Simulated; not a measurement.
# AlMgH (singlet): inputs that go wrong at distance Al1–Mg2 = 6.253 Å

2 inputs are run for AlMgH (singlet) as typed; the log has to tell whether the result can be used and what must change.

Computed with an electronic-structure code, Gaussian basis. Level: the settings change from run to run.

15 further runs of the same task are left out: 1 for a mislabelled method, 8 that didn't finish, 6 set aside as unsound or not needed.

## (1) What is computed

The geometry derives from a PBE0/def2-TZVP stationary point (not a proven minimum). One bond is set to the value named and the two fragments are kept rigid.

3 atoms, charge 0, spin multiplicity 1.

Atoms are counted from 1 here; the program's logs count them from 0.

Bond lengths: Al1–H3 1.697 Å.

Coordinates:

```
Al    0.0000   -0.5580    2.3135
Mg    0.0000   -0.4352   -3.9383
H     0.0000    0.9932    1.6247
```

## (2) Try 1

Contents of in.yaml:

```yaml
crystal:
  periodic: [false, false, false]
  atoms:
    - {symbol: Al, position_ang: [0.000000, -0.557975, 2.313524]}
    - {symbol: Mg, position_ang: [0.000000, -0.435215, -3.938271]}
    - {symbol: H, position_ang: [0.000000, 0.993190, 1.624746]}
basis:
  gaussian: {orbitals: def2-SVPD}
magnetization: {spin_polarized: false, initial_magnetization: 1}
hamiltonian: {pseudopotentials: {relativity: scalar}}
correlation: {method: bccd_t, electrons: outside_noble_gas}
scf: {omitted_lower_state_checks: [cluster_reference]}
```

Run with:

```console
$ dft run in.yaml --threads 1 --pin off --events-out ev --progress --plain --max-ram 2393MiB
```

Output:

```text
Error: a molecule whose nuclei and cores have a total charge of 26 cannot have a net charge of 0 together with 1 unpaired electrons
```

It took 0.03 s on 1 thread of Intel Xeon Platinum 8488C, shared host.

Diagnosis: The run was refused. The number of unpaired electrons doesn't fit the electron count. Cure: make charge and initial_magnetization agree.

## (3) Try 2

Contents of in.yaml:

```yaml
crystal:
  periodic: [false, false, false]
  atoms:
    - {symbol: Al, position_ang: [0.000000, -0.557975, 2.313524]}
    - {symbol: Mg, position_ang: [0.000000, -0.435215, -3.938271]}
    - {symbol: H, position_ang: [0.000000, 0.993190, 1.624746]}
basis:
  gaussian: {orbitals: 6-31G}
magnetization: {spin_polarized: false}
correlation: {method: mp2, frozen_orbitals: {Al: 9}}
accuracy: high
output: {forces: true}
```

Same command.

Output:

```text
Functional definition: HF
  name "HF"
  cite "Fock, Z. Phys. 61, 126 (1930) doi:10.1007/BF01340294"
  parent pbe
  exchange = exact_x
  correlation = 0
Error: "frozen_orbitals" has no count for Mg
```

It took 0.03 s on 1 thread of Intel Xeon Platinum 8488C, shared host.

Diagnosis: The run was refused. The frozen-orbital counts are incomplete or too large. To mend it, leave frozen_orbitals out, or give each element a count that its core has.

## (4) How the runs ended

```
try                      level    ended                                                            cause    time
  1  BCCD(T) on ROHF/def2-SVPD  refused  the number of unpaired electrons doesn't fit the electron count  0.03 s
  2           MP2 on RHF/6-31G  refused            the frozen-orbital counts are incomplete or too large  0.03 s
```

2 refused.
